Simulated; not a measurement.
Y2C in space group R-3m (No. 166; C on 3a, Y on 6c), PBE in a plane-wave PAW code, all energies at zero smearing, with the estimated change up to a 700 eV cutoff added, with one set of potentials and settings (totals compare only within such a set). Cell of 3 atoms (1 C, 2 Y): -7949.209 eV.

```csv
element,reference phase,E (eV/atom)
C,"P6_3/mmc, 4 atoms in the cell",-250.9479
Y,"P6_3/mmc, 2 atoms in the cell",-3848.6668
```

Formation energy per atom, worked out: (-7949.209 − 1×(-250.9479) − 2×(-3848.6668))/3 = -0.309 eV/atom (-30 kJ per mol of atoms), at 0 K, without zero-point energy or fitted corrections.

Measured, for comparison: ΔH_f (eV/atom) -0.33 [room temperature; 298 K; as given in Amanda Wang, Ryan Kingsbury, Matthew McDermott et al., Scientific Reports (2021), doi:10.1038/s41598-021-94550-5] against -0.31. The calculation is for a static lattice.

The workflow started from an entry of the Crystallography Open Database (COD). Whether it is the stable phase at ambient conditions was not checked. The cell was relaxed with PBE under the symmetry of its start; its stability against distortions is not shown here. The run is not spin-polarised. The references are the lowest solids computed at this level, not always the standard phases.

Potentials: the later of the program's two PAW sets.
